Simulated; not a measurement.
# Property card for Mg

Mg:
```yaml
crystal:
  lattice:
    - [3.18895, 0.00000, 0.00000]
    - [-1.59448, 2.76171, 0.00000]
    - [0.00000, 0.00000, 5.10776]
  atoms:
    - { symbol: Mg, position: [0.33333, 0.66667, 0.75000] }
    - { symbol: Mg, position: [0.66667, 0.33333, 0.25000] }
```

Space group P6_3/mmc (No. 194), hcp (Mg type); conventional cell a = 3.1890 Å, b = 3.1890 Å, c = 5.1078 Å, α = 90.00°, β = 90.00°, γ = 120.00°.

Method: PBEsol in a plane-wave PAW code. Geometry: relaxed at this level of theory. Other levels are named where they apply.

**Cell and energy**

| Quantity | Result |
|---|---|
| Volume per atom | 22.49 Å³ |
| Density | 1.79 g/cm³ |

**Electronic structure**

| Property | Value |
|---|---|
| Electronic character | metallic (no gap) |
| Density of states at the Fermi level | 0.40 states/eV per atom (mean over ±0.08 eV) |

**Mechanics**

| Item | Result |
|---|---|
| Bulk modulus (Birch–Murnaghan fit) | 372 kbar |
| Pressure derivative B′ | 4.0 |
| Elastic constants (relaxed ions, GPa) | C11 = 60.9, C12 = 28.7, C13 = 21.6, C33 = 72.3, C44 = 19.0 |
| Mechanical stability | stable (all eigenvalues of C positive) |
| Hill bulk and shear moduli | 37.5 and 18.7 GPa |
| Young's modulus | 48.2 GPa |
| Poisson's ratio | 0.29 |
| Debye temperature from the elastic constants | 380 K |

**Phonons**

| Property | Result |
|---|---|
| Highest zone-centre frequency | 31.9 meV |
| Zone-centre stability | no imaginary mode at Γ |

Measured values beside these (the calculation is for a static lattice, so differences also hold thermal and zero-point effects unless the basis says static lattice):

| quantity | measured | PBEsol | basis and source |
|---|---|---|---|
| V (Å³/atom) | 22.65 | 22.49 | static lattice; 0 K; as given in K. Lejaeghere, V. Van Speybroeck, G. Van Oost et al., Critical reviews in solid state and materials sciences (2013), arXiv:1204.2733 |
| B₀ (GPa) | 38.6 | 37.2 | static lattice; 0 K; as given in K. Lejaeghere, V. Van Speybroeck, G. Van Oost et al., Critical reviews in solid state and materials sciences (2013), arXiv:1204.2733 |
| C11 (GPa) | 63.5 | 60.9 | 0 K or low temperature; 0 K; extrapolated to 0 K; zero-point effects included; as given in arXiv:2305.03577 |
| C12 (GPa) | 25.9 | 28.7 | 0 K or low temperature; 0 K; extrapolated to 0 K; zero-point effects included; as given in arXiv:2305.03577 |
| C13 (GPa) | 21.7 | 21.6 | 0 K or low temperature; 0 K; extrapolated to 0 K; zero-point effects included; as given in arXiv:2305.03577 |
| C33 (GPa) | 66.5 | 72.3 | 0 K or low temperature; 0 K; extrapolated to 0 K; zero-point effects included; as given in arXiv:2305.03577 |
| C44 (GPa) | 18.4 | 19.0 | 0 K or low temperature; 0 K; extrapolated to 0 K; zero-point effects included; as given in arXiv:2305.03577 |

Symmetry was held in the PBEsol relaxation. As this level gives no gap, shear constants depend on the k-mesh and smearing (Fermi–Dirac, 0.1 eV here). As this level gives no gap, phonon frequencies hold no LO–TO term and depend on the k-mesh and smearing (Fermi–Dirac, 0.1 eV here). Axis ratios of metals converge slowly with the k-mesh, so a and c are less sure than the volume. On the denser mesh and wider smearing of the elastic run this cell carries a stress of 0.5 GPa.

Potentials: the earlier of the program's two PAW sets. The files were generated under PBE; for other functionals the program regenerates the frozen cores, and for LDA and PBEsol the local potential too.
